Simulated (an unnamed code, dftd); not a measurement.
Species: C2H4S, charge 0, singlet. C2H4S (SMILES S1CC1).
B3LYP-D3(BJ)/def2-TZVP minimum from the unnamed code:
```
C
H 1 1.0824
H 1 1.0824 2 114.91
C 1 1.4789 2 118.24 3 147.30
H 4 1.0824 1 118.24 2 0.00
H 4 1.0824 5 114.91 1 147.30
S 1 1.8219 2 115.22 3 -137.55
```

Quantity: enthalpy of formation at 298 K (by atomisation, with harmonic B3LYP-D3(BJ) thermal terms and the atoms' measured values of the G2/97 table; no spin-orbit terms), in kcal/mol. Open shells are spin-unrestricted; no spin-orbit coupling. Cores are frozen in correlated methods. Rows without X2C or -DK are non-relativistic. CBS(X,Y): correlation extrapolated as X^-3, Hartree-Fock from the larger set (Q,5: extrapolated as (X+1)exp(-9√X)). A bracket is a step between two methods taken in the basis named. The functionals are non-relativistic, so their misses hold any scalar relativity. 'core' is core correlation in cc-pwCVTZ (1s frozen past Ne), 'X2C' scalar relativity in cc-pVTZ-DK, both at CCSD(T). For partners of very few electrons the exact lower level stands in for a higher one.

Measured: 19.6 kcal/mol, 82.0 kJ/mol (G2/97 table in ASE (Curtiss et al.)); atomic spin-orbit terms, which the calculations lack, would raise the computed values.

```tsv
level	program	enthalpy of formation at 298 K (kcal/mol)	error against that value
PBE-D4/def2-TZVPD	unnamed code + dftd4	1.6	-18.0
r2SCANh/def2-TZVPD	unnamed code	19.8	0.2
MP2/CBS(cc-pV(T+d)Z,cc-pV(Q+d)Z)	unnamed code	8.0	-11.6
CCSD/cc-pV(Q+d)Z	unnamed code	37.0	17.4
CCSDT(Q)/cc-pV(D+d)Z	unnamed code	67.5	47.9
CCSD(T)/CBS(cc-pV(Q+d)Z,cc-pV(5+d)Z) + [CCSDT(Q) - CCSD(T)]/cc-pV(D+d)Z + core + X2C	unnamed code	16.8	-2.8
```

The highest level lies far from the tabulated value, which was not checked at its source: the missing atomic spin-orbit terms would close part of the gap, while anharmonicity, which lowers the zero-point energy, would widen it; a fault of the table is possible.
